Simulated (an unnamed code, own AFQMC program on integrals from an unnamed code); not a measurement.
**B₂ (singlet): quantum Monte Carlo beside coupled cluster, cc-pVQZ**

Aim: compute B₂ (singlet) with auxiliary-field quantum Monte Carlo on the same integrals as coupled cluster, and set the energies side by side.

Computed with the unnamed code, Gaussian basis, and an in-house AFQMC program on its integrals; all values are calculated. Level: cc-pVQZ, frozen cores.

To be run: PBE (unrestricted); CCSD(T) on RHF; CCSDT(Q) on RHF; r2SCAN (unrestricted); CCSD(T) on RHF; PBE0 (unrestricted); CCSD(T) on RHF; B3LYP (unrestricted); wB97M-V (unrestricted); B2PLYP (unrestricted); Phaseless AFQMC, CISD trial on RHF; Phaseless AFQMC, single-determinant trial on RHF; UHF; CCSD(T) on UHF; Phaseless AFQMC, CISD trial on UHF; Phaseless AFQMC, single-determinant trial on UHF.

4 further runs of the same task are left out: 1 for a known fault of the program, 3 that didn't finish.

**1. The geometry**

The geometry is a PBE0/def2-TZVP stationary point (not a proven minimum).

2 atoms, charge 0, spin multiplicity 1.

Atoms are counted from 1 here; the program's logs count them from 0.

Bond lengths: B1–B2 1.641 Å.

Geometry (Å):

```xyz
2
charge 0, multiplicity 1
B     0.0000    0.0000    0.0000
B     0.0000    0.0000    1.6406
```

**2. PBE (unrestricted)**

Input file in.yaml:

```yaml
crystal:
  periodic: [false, false, false]
  atoms:
    - {symbol: B, position_ang: [0.000000, 0.000000, 0.000000]}
    - {symbol: B, position_ang: [0.000000, 0.000000, 1.640578]}
basis:
  gaussian: {orbitals: cc-pVQZ}
magnetization: {spin_polarized: true, initial_magnetization: 0}
hamiltonian: {xc: {name: PBE}}
output: {orbitals: {seedname: orbitals}}
```

Started as:

```bash
> dft run in.yaml --threads 1 --pin off --events-out ev --progress --plain --max-ram 5632MiB --backend cpu
```

The log of the run:

```text
Functional definition: PBE
  name "PBE"
  cite "Perdew, Burke & Ernzerhof, Phys. Rev. Lett. 77, 3865 (1996) doi:10.1103/PhysRevLett.77.3865"
  parent pbe
  parameter kappa = 0.804
  parameter beta = 0.06672455060314922
  exchange = pbe_x(kappa = kappa, mu = beta*pi^2/3)
  correlation = pbe_c(beta = beta)
332 factors; their error is unknown
mean field evaluation 1: about -1340.6485 eV, gradient 1.1e1 eV
mean field evaluation 2: about -1340.5402 eV, gradient 1.2e1 eV
mean field evaluation 4: about -1341.6560 eV, gradient 2.6e0 eV
mean field evaluation 8: about -1341.6903 eV, gradient 1.5e0 eV
mean field evaluation 16: about -1341.8398 eV, gradient 9.6e-1 eV
mean field evaluation 32: about -1342.6201 eV, gradient 6.8e-3 eV
mean field evaluation 64: about -1341.6976 eV, gradient 5.5e-5 eV
mean field evaluation 96: about -1340.4021 eV, gradient 2.6e-1 eV
mean field evaluation 128: about -1342.0554 eV, gradient 4.3e-6 eV
mean field evaluation 160: about -1342.1352 eV, gradient 1.2e0 eV
mean field evaluation 192: about -1341.9015 eV, gradient 3.2e0 eV
mean field -1342.62006280 eV, -49.3403772472 hartree, gradient 6.2e-6 eV, S^2 1.430332; 17 other end points of the search recorded, 0 dependent functions left out
reference -1342.62009204 eV, -49.3403783220 hartree; 5, 5 occupied and 105, 105 virtual orbitals, 332 factors
Total energy: -1342.62009204 eV, -49.3403783220 hartree
```

It took 8 s on 1 thread of AMD EPYC 7R13 (Zen 3), shared host; peak memory 0.72 GiB.

From the report: ⟨S²⟩ of the determinant 1.430 (pure singlet: 0.00). The determinant is far from a pure spin state, so its energy mixes those of several spin states (harmless only where they are near-degenerate, as at dissociation).

**3. CCSD(T) on RHF**

Input file in.yaml:

```yaml
crystal:
  periodic: [false, false, false]
  atoms:
    - {symbol: B, position_ang: [0.000000, 0.000000, 0.000000]}
    - {symbol: B, position_ang: [0.000000, 0.000000, 1.640578]}
basis:
  gaussian: {orbitals: cc-pVQZ}
magnetization: {spin_polarized: false}
correlation: {method: ccsd_t, electrons: outside_noble_gas, hamiltonian_folder: ham}
```

Started as:

```bash
> dft run in.yaml --threads 1 --pin off --events-out ev --progress --plain --max-ram 16896MiB --backend cuda --devices 0, --max-vram 18GiB
```

The log of the run, shortened:

```text
Functional definition: HF
  name "HF"
  cite "Fock, Z. Phys. 61, 126 (1930) doi:10.1007/BF01340294"
  parent pbe
[...]
680 factors; integrals over basis functions are off by at most 1.3e-3 eV
[...]
mean field -1335.23977081 eV, -49.0691565193 hartree, gradient 4.8e-6 eV, S^2 0.000000; 11 other end points of the search recorded, 0 dependent functions left out; unrestricted orbitals would lower it
determinant -1335.23977081 eV, -49.0691565193 hartree, with singles and doubles -1340.03379250 eV, -49.2453335668 hartree
determinant -1335.23905156 eV, -49.0691300874 hartree, with singles and doubles -1340.01671590 eV, -49.2447060133 hartree
determinant -1334.59798824 eV, -49.0455714450 hartree, with singles and doubles -1340.64248864 eV, -49.2677027373 hartree
unrestricted determinant -1336.88937111 eV, -49.1297782121 hartree, S^2 1.4629
2 core orbitals not correlated: weight in the atoms' cores, before any rotation towards them, 1.000 or more for the frozen orbitals, at most 0.000 for the correlated occupied ones
reference -1334.59798824 eV, -49.0455714450 hartree; 3, 3 occupied and 105, 105 virtual orbitals, 680 factors
second order -5.04260169 eV of doubles, -0.00000000 eV of singles
cycle   1  -5.76456193 eV  change   -1.9e-1 eV  update   3.5e-2
[...]
cycle  14  -5.82992680 eV  change   -3.5e-6 eV  update   5.0e-6
perturbative correction -0.51396702 eV, -0.0188879398 hartree
Total energy: -1340.94188207 eV, -49.2787052431 hartree
```

Run time: 8.5 s. Hardware: 1 × NVIDIA H100 80GB HBM3 with 1 thread of AMD EPYC 7R13 (Zen 3), shared host; peak host memory 0.83 GiB.

From the report: correlation -6.3439 eV; T1 0.042; largest double amplitude 0.26.

This run also writes the integrals to the folder ham.

**4. CCSDT(Q) on RHF**

Changes to in.yaml since step 3:

```diff
@@ -8,2 +8,2 @@
 magnetization: {spin_polarized: false}
-correlation: {method: ccsd_t, electrons: outside_noble_gas, hamiltonian_folder: ham}
+correlation: {method: ccsdt_q, electrons: outside_noble_gas}
```

Same command.

The log of the run, shortened:

```text
Functional definition: HF
  name "HF"
  cite "Fock, Z. Phys. 61, 126 (1930) doi:10.1007/BF01340294"
  parent pbe
[...]
1298 factors; integrals over basis functions are off by at most 1.5e-7 eV
[...]
mean field -1335.23977037 eV, -49.0691565029 hartree, gradient 8.0e-7 eV, S^2 0.000000; 11 other end points of the search recorded, 0 dependent functions left out; unrestricted orbitals would lower it
[...]
determinant -1335.23977037 eV, -49.0691565029 hartree, with singles and doubles -1340.03379684 eV, -49.2453337264 hartree
determinant -1335.23905111 eV, -49.0691300706 hartree, with singles and doubles -1340.01672243 eV, -49.2447062532 hartree
determinant -1334.59798814 eV, -49.0455714412 hartree, with singles and doubles -1340.64249844 eV, -49.2677030977 hartree
unrestricted determinant -1336.88937133 eV, -49.1297782202 hartree, S^2 1.4629
2 core orbitals not correlated: weight in the atoms' cores, before any rotation towards them, 1.000 or more for the frozen orbitals, at most 0.000 for the correlated occupied ones
reference -1334.59798814 eV, -49.0455714412 hartree; 3, 3 occupied and 105, 105 virtual orbitals, 1298 factors
second order -5.04261163 eV of doubles, -0.00000000 eV of singles
cycle   1  -5.20993832 eV  change   -1.7e-1 eV  update   1.4e-1
[...]
cycle  31  -6.38774753 eV  change    1.0e-7 eV  update   1.1e-7
perturbative correction -0.10996233 eV, -0.0040410412 hartree
Total energy: -1341.09569801 eV, -49.2843578745 hartree
```

Run time: 11 s. Hardware: 1 × NVIDIA H100 80GB HBM3 with 1 thread of AMD EPYC 7R13 (Zen 3), shared host; peak host memory 0.87 GiB.

From the report: correlation -6.4977 eV; T1 0.042; largest double amplitude 0.38.

**5. r2SCAN (unrestricted)**

Changes to in.yaml since step 4:

```diff
@@ -7,3 +7,3 @@
   gaussian: {orbitals: cc-pVQZ}
-magnetization: {spin_polarized: false}
-correlation: {method: ccsdt_q, electrons: outside_noble_gas}
+magnetization: {spin_polarized: true, initial_magnetization: 0}
+hamiltonian: {xc: {name: r2SCAN}}
```

Started as:

```bash
> dft run in.yaml --threads 1 --pin off --events-out ev --progress --plain --max-ram 5632MiB --backend cpu
```

The log of the run, shortened:

```text
Functional definition: r2SCAN
  name "r2SCAN"
  cite "Furness, Kaplan, Ning, Perdew & Sun, J. Phys. Chem. Lett. 11, 8208 (2020) doi:10.1021/acs.jpclett.0c02405"
  cite "Furness, Kaplan, Ning, Perdew & Sun, J. Phys. Chem. Lett. 11, 9248 (2020) doi:10.1021/acs.jpclett.0c03077"
  parent r2scan
[...]
332 factors; their error is unknown
[...]
mean field -1344.15758141 eV, -49.3968800139 hartree, gradient 1.1e-5 eV, S^2 1.700311; 14 other end points of the search recorded, 0 dependent functions left out
reference -1344.15759496 eV, -49.3968805119 hartree; 5, 5 occupied and 105, 105 virtual orbitals, 332 factors
Total energy: -1344.15759496 eV, -49.3968805119 hartree
```

Wall time 15 s (1 thread of AMD EPYC 7R13 (Zen 3), shared host); peak memory 0.72 GiB.

From the report: ⟨S²⟩ of the determinant 1.700 (pure singlet: 0.00). The determinant is far from a pure spin state, so its energy mixes those of several spin states (harmless only where they are near-degenerate, as at dissociation).

**6. CCSD(T) on RHF**

Input file in.yaml:

```yaml
crystal:
  periodic: [false, false, false]
  atoms:
    - {symbol: B, position_ang: [0.000000, 0.000000, 0.000000]}
    - {symbol: B, position_ang: [0.000000, 0.000000, 1.640578]}
basis:
  gaussian: {orbitals: def2-TZVPP}
magnetization: {spin_polarized: false}
correlation: {method: ccsd_t, electrons: outside_noble_gas}
```

Started as:

```bash
> dft run in.yaml --threads 1 --pin off --events-out ev --progress --plain --max-ram 16896MiB --backend cuda --devices 0, --max-vram 18GiB
```

The log of the run, shortened:

```text
Functional definition: HF
  name "HF"
  cite "Fock, Z. Phys. 61, 126 (1930) doi:10.1007/BF01340294"
  parent pbe
[...]
392 factors; integrals over basis functions are off by at most 8.0e-4 eV
[...]
mean field -1335.21023303 eV, -49.0680710257 hartree, gradient 1.3e-7 eV, S^2 0.000000; 11 other end points of the search recorded, 0 dependent functions left out; unrestricted orbitals would lower it
[...]
determinant -1335.21023303 eV, -49.0680710257 hartree, with singles and doubles -1339.75215063 eV, -49.2349834192 hartree
determinant -1335.21006802 eV, -49.0680649620 hartree, with singles and doubles -1339.74431260 eV, -49.2346953768 hartree
determinant -1334.55938385 eV, -49.0441527597 hartree, with singles and doubles -1340.35486786 eV, -49.2571328688 hartree
unrestricted determinant -1336.85091290 eV, -49.1283648991 hartree, S^2 1.4628
2 core orbitals not correlated: weight in the atoms' cores, before any rotation towards them, 1.000 or more for the frozen orbitals, at most 0.000 for the correlated occupied ones
reference -1334.55938385 eV, -49.0441527597 hartree; 3, 3 occupied and 57, 57 virtual orbitals, 392 factors
second order -4.78070558 eV of doubles, -0.00000000 eV of singles
cycle   1  -5.63488434 eV  change   -1.2e-1 eV  update   2.9e-2
[...]
cycle  13  -5.66887211 eV  change    3.9e-6 eV  update   3.9e-6
perturbative correction -0.48681022 eV, -0.0178899457 hartree
Total energy: -1340.71506618 eV, -49.2703699129 hartree
```

It took 6 s on 1 × NVIDIA H100 80GB HBM3 with 1 thread of AMD EPYC 7R13 (Zen 3), shared host; peak host memory 0.83 GiB.

From the report: correlation -6.1557 eV; T1 0.042; largest double amplitude 0.26.

**7. PBE0 (unrestricted)**

Input file in.yaml:

```yaml
crystal:
  periodic: [false, false, false]
  atoms:
    - {symbol: B, position_ang: [0.000000, 0.000000, 0.000000]}
    - {symbol: B, position_ang: [0.000000, 0.000000, 1.640578]}
basis:
  gaussian: {orbitals: cc-pVQZ}
magnetization: {spin_polarized: true, initial_magnetization: 0}
hamiltonian: {xc: {name: PBE0}}
output: {orbitals: {seedname: orbitals}}
```

Started as:

```bash
> dft run in.yaml --threads 1 --pin off --events-out ev --progress --plain --max-ram 5632MiB --backend cpu
```

The log of the run, shortened:

```text
Functional definition: PBE0
  name "PBE0"
  cite "Adamo & Barone, J. Chem. Phys. 110, 6158 (1999) doi:10.1063/1.478522"
  cite "Perdew, Burke & Ernzerhof, Phys. Rev. Lett. 77, 3865 (1996) doi:10.1103/PhysRevLett.77.3865"
  parent pbe
[...]
342 factors; their error is unknown
[...]
mean field -1342.77810019 eV, -49.3461850141 hartree, gradient 7.3e-6 eV, S^2 1.648587; 15 other end points of the search recorded, 0 dependent functions left out
reference -1342.77812308 eV, -49.3461858556 hartree; 5, 5 occupied and 105, 105 virtual orbitals, 342 factors
Total energy: -1342.77812308 eV, -49.3461858556 hartree
```

Wall time 8 s (1 thread of AMD EPYC 7R13 (Zen 3), shared host); peak memory 0.72 GiB.

From the report: ⟨S²⟩ of the determinant 1.649 (pure singlet: 0.00). The determinant is far from a pure spin state, so its energy mixes those of several spin states (harmless only where they are near-degenerate, as at dissociation).

**8. CCSD(T) on RHF**

Input file in.yaml:

```yaml
crystal:
  periodic: [false, false, false]
  atoms:
    - {symbol: B, position_ang: [0.000000, 0.000000, 0.000000]}
    - {symbol: B, position_ang: [0.000000, 0.000000, 1.640578]}
basis:
  gaussian: {orbitals: "def2-QZVPP.json"}
magnetization: {spin_polarized: false}
correlation: {method: ccsd_t, electrons: outside_noble_gas}
```

Started as:

```bash
> dft run in.yaml --threads 1 --pin off --events-out ev --progress --plain --max-ram 16896MiB --backend cuda --devices 0, --max-vram 18GiB
```

The log of the run, shortened:

```text
Functional definition: HF
  name "HF"
  cite "Fock, Z. Phys. 61, 126 (1930) doi:10.1007/BF01340294"
  parent pbe
[...]
698 factors; integrals over basis functions are off by at most 1.3e-3 eV
[...]
mean field -1335.24962062 eV, -49.0695184930 hartree, gradient 2.3e-6 eV, S^2 0.000000; 11 other end points of the search recorded, 0 dependent functions left out; unrestricted orbitals would lower it
[...]
determinant -1335.24962062 eV, -49.0695184930 hartree, with singles and doubles -1340.03413076 eV, -49.2453459977 hartree
determinant -1335.24913472 eV, -49.0695006365 hartree, with singles and doubles -1340.02019242 eV, -49.2448337731 hartree
determinant -1334.60475038 eV, -49.0458199489 hartree, with singles and doubles -1340.63940151 eV, -49.2675892874 hartree
unrestricted determinant -1336.89801716 eV, -49.1300959486 hartree, S^2 1.4632
2 core orbitals not correlated: weight in the atoms' cores, before any rotation towards them, 1.000 or more for the frozen orbitals, at most 0.000 for the correlated occupied ones
reference -1334.60475038 eV, -49.0458199489 hartree; 3, 3 occupied and 109, 109 virtual orbitals, 698 factors
second order -5.02773236 eV of doubles, -0.00000000 eV of singles
cycle   1  -5.75818014 eV  change   -1.8e-1 eV  update   3.5e-2
[...]
cycle  14  -5.82078770 eV  change   -4.7e-6 eV  update   5.5e-6
perturbative correction -0.51342696 eV, -0.0188680926 hartree
Total energy: -1340.93896504 eV, -49.2785980441 hartree
```

Run time: 8 s. Hardware: 1 × NVIDIA H100 80GB HBM3 with 1 thread of AMD EPYC 7R13 (Zen 3), shared host; peak host memory 0.83 GiB.

From the report: correlation -6.3342 eV; T1 0.042; largest double amplitude 0.26.

**9. B3LYP (unrestricted)**

Input file in.yaml:

```yaml
crystal:
  periodic: [false, false, false]
  atoms:
    - {symbol: B, position_ang: [0.000000, 0.000000, 0.000000]}
    - {symbol: B, position_ang: [0.000000, 0.000000, 1.640578]}
basis:
  gaussian: {orbitals: cc-pVQZ}
magnetization: {spin_polarized: true, initial_magnetization: 0}
hamiltonian: {xc: {name: B3LYP}}
```

Started as:

```bash
> dft run in.yaml --threads 1 --pin off --events-out ev --progress --plain --max-ram 5632MiB --backend cpu
```

The log of the run, shortened:

```text
Functional definition: B3LYP
  name "B3LYP"
  cite "Stephens, Devlin, Chabalowski & Frisch, J. Phys. Chem. 98, 11623 (1994) doi:10.1021/j100096a001"
  cite "Becke, Phys. Rev. A 38, 3098 (1988) doi:10.1103/PhysRevA.38.3098"
  cite "Lee, Yang & Parr, Phys. Rev. B 37, 785 (1988) doi:10.1103/PhysRevB.37.785"
  cite "Vosko, Wilk & Nusair, Can. J. Phys. 58, 1200 (1980) doi:10.1139/p80-159"
[...]
332 factors; their error is unknown
[...]
mean field -1344.93143710 eV, -49.4253186863 hartree, gradient 1.2e-5 eV, S^2 1.543281; 19 other end points of the search recorded, 0 dependent functions left out
reference -1344.93160350 eV, -49.4253248012 hartree; 5, 5 occupied and 105, 105 virtual orbitals, 332 factors
Total energy: -1344.93160350 eV, -49.4253248012 hartree
```

Wall time 12 s (1 thread of AMD EPYC 7R13 (Zen 3), shared host); peak memory 0.72 GiB.

From the report: ⟨S²⟩ of the determinant 1.543 (pure singlet: 0.00). The determinant is far from a pure spin state, so its energy mixes those of several spin states (harmless only where they are near-degenerate, as at dissociation).

**10. wB97M-V (unrestricted)**

Changes to in.yaml since step 9:

```diff
@@ -8,2 +8,3 @@
 magnetization: {spin_polarized: true, initial_magnetization: 0}
-hamiltonian: {xc: {name: B3LYP}}
+hamiltonian: {xc: {name: wB97M-V}}
+output: {orbitals: {seedname: orbitals}}
```

Launched as before.

The log of the run, shortened:

```text
Functional definition: wB97M-V
  name "wB97M-V"
  cite "Mardirossian & Head-Gordon, J. Chem. Phys. 144, 214110 (2016) doi:10.1063/1.4952647"
  cite "Becke, J. Chem. Phys. 107, 8554 (1997) doi:10.1063/1.475007"
  cite "Vydrov & Van Voorhis, J. Chem. Phys. 133, 244103 (2010) doi:10.1063/1.3521275"
  # Of w^i u^j: cxij and so on, Table III.
[...]
  gx(w, u) = 1 - cx + cx01*u + cx10*w
  gss(w, u) = css00 + css04*u^4 + css10*w + css20*w^2 + css43*w^4*u^3
  gos(w, u) = cos00 + cos10*w + (cos20 + cos21*u)*w^2 + (cos60 + cos61*u)*w^6
[...]
      + integral(e_c_pw_mod_opposite_spin*gos(b97_w_opposite, b97_u_opposite)) + vv10(b, c)
332 factors; their error is unknown
124 factors; integrals over basis functions are off by at most 2.4e-5 eV
[...]
mean field -1343.70988988 eV, -49.3804276538 hartree, gradient 1.2e-6 eV, S^2 1.570633; 11 other end points of the search recorded, 0 dependent functions left out
reference -1343.70992254 eV, -49.3804288542 hartree; 5, 5 occupied and 105, 105 virtual orbitals, 332 factors
Total energy: -1343.70992254 eV, -49.3804288542 hartree
```

It took 27 s on 1 thread of AMD EPYC 7R13 (Zen 3), shared host; peak memory 1.6 GiB.

From the report: ⟨S²⟩ of the determinant 1.571 (pure singlet: 0.00). The determinant is far from a pure spin state, so its energy mixes those of several spin states (harmless only where they are near-degenerate, as at dissociation).

**11. B2PLYP (unrestricted)**

Changes to in.yaml since step 10:

```diff
@@ -8,3 +8,3 @@
 magnetization: {spin_polarized: true, initial_magnetization: 0}
-hamiltonian: {xc: {name: wB97M-V}}
-output: {orbitals: {seedname: orbitals}}
+hamiltonian: {xc: {name: B2PLYP}}
+correlation: {electrons: outside_noble_gas}
```

Same command.

The log of the run, shortened:

```text
Functional definition: B2PLYP
  name "B2PLYP"
  cite "Grimme, J. Chem. Phys. 124, 034108 (2006) doi:10.1063/1.2148954"
  cite "Becke, Phys. Rev. A 38, 3098 (1988) doi:10.1103/PhysRevA.38.3098"
  cite "Lee, Yang & Parr, Phys. Rev. B 37, 785 (1988) doi:10.1103/PhysRevB.37.785"
[...]
680 factors; integrals over basis functions are off by at most 1.3e-3 eV
[...]
mean field -1342.16181921 eV, -49.3235371059 hartree, gradient 1.8e-6 eV, S^2 1.772432; 14 other end points of the search recorded, 0 dependent functions left out
2 core orbitals not correlated: weight in the atoms' cores, before any rotation towards them, 1.000 or more for the frozen orbitals, at most 0.000 for the correlated occupied ones
reference -1342.16192601 eV, -49.3235410308 hartree; 3, 3 occupied and 105, 105 virtual orbitals, 680 factors
second order -4.05825165 eV of doubles, -0.00000000 eV of singles
Total energy: -1343.25765396 eV, -49.3638082902 hartree
```

Run time: 12 s. Hardware: 1 thread of AMD EPYC 7R13 (Zen 3), shared host; peak memory 1.6 GiB.

From the report: ⟨S²⟩ of the determinant 1.772 (pure singlet: 0.00). The determinant is far from a pure spin state, so its energy mixes those of several spin states (harmless only where they are near-degenerate, as at dissociation).

(Part 1 of 2 ends here.)
